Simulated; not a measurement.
According to the unnamed program at the PBE level (PAW), MgS in the rock salt structure (Fm-3m) relaxes to a = 5.230 Å. Mg has 6 nearest neighbours from 2.61 Å (octahedral); S has 6 nearest neighbours from 2.61 Å (octahedral). Against the elements it lies at -1.44 eV/atom, with no fitted shifts.

The Kohn–Sham gap is 2.76 eV (indirect). The valence maximum lies at Γ and the conduction minimum at X (3 equivalent valleys). Electrons at the band edge weigh 0.29, 0.29, 0.52 mₑ (principal values).

An equation-of-state fit gives a bulk modulus of 73.9 GPa.

Measured, for comparison: a (Å) 5.188 [static lattice; 0 K; as given in Tamar Goldzak, Xiao Wang, Hong-Zhou Ye et al., The Journal of Chemical Physics (2022), arXiv:2208.04865] against 5.230; B₀ (GPa) 81.0 [static lattice; 0 K; as given in Tamar Goldzak, Xiao Wang, Hong-Zhou Ye et al., The Journal of Chemical Physics (2022), arXiv:2208.04865] against 73.9; ΔH_f (eV/atom) -1.79 [room temperature; 298 K; as given in Yubo Zhang, Daniil A. Kitchaev, Julia Yang et al., npj Computational Materials (2018), doi:10.1038/s41524-018-0065-z] against -1.44. The calculation is for a static lattice.

Symmetry was held in the PBE relaxation. The references are the lowest solids computed at this level, not always the standard phases.

Potentials: the earlier of the program's two PAW sets.
